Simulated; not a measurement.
Ge (diamond, Fd-3m) is relaxed with PBE (plane waves, PAW). What lattice parameters of the conventional cell result?

a = 5.761 Å.

Is it a metal or does it have a gap at this level?

No gap at this level.

Measured, for comparison: gap (eV) 0.79 [static lattice; as given in Anna Miglio, Véronique Brousseau-Couture, Emile Godbout et al., npj Computational Materials (2020), arXiv:2011.12765] against 0.00 (no spin–orbit coupling); a (Å) 5.644 [static lattice; 0 K; as given in Daniel Mejia-Rodriguez, S. B. Trickey, Physical review. B. (2018), arXiv:1807.09216] against 5.761. The calculation is for a static lattice.

Symmetry was held in the PBE relaxation. Scalar-relativistic: spin–orbit coupling is off unless named, which matters more the heavier the elements.

Potentials: the later of the program's two PAW sets.
